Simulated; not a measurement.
HfC (rock salt, Fm-3m), DFT-PBEsol with PAW potentials, all energies at zero smearing, with the estimated change up to a 700 eV cutoff added, with one set of potentials and settings (totals compare only within such a set). Cell of 2 atoms (1 C, 1 Hf): -15846.710 eV.

| element | reference phase | E (eV/atom) |
|---|---|---|
| C | P6_3/mmc, 4 atoms in the cell | -246.6950 |
| Hf | P6_3/mmc, 2 atoms in the cell | -15598.0268 |

Formation energy per atom, worked out: (-15846.710 − 1×(-246.6950) − 1×(-15598.0268))/2 = -0.994 eV/atom (-96 kJ per mol of atoms), at 0 K, without zero-point energy or fitted corrections.

Measured, for comparison: ΔH_f (eV/atom) -1.17 [room temperature; 298 K; as given in Amanda Wang, Ryan Kingsbury, Matthew McDermott et al., Scientific Reports (2021), doi:10.1038/s41598-021-94550-5] against -0.99. The calculation is for a static lattice.

The cell was relaxed with PBEsol under the symmetry of its start; of distortions, only those at the zone centre were tested. The run is not spin-polarised. The references are the lowest solids computed at this level, not always the standard phases. Scalar-relativistic: spin–orbit coupling is off unless named, which matters more the heavier the elements.

Potentials: the later of the program's two PAW sets.
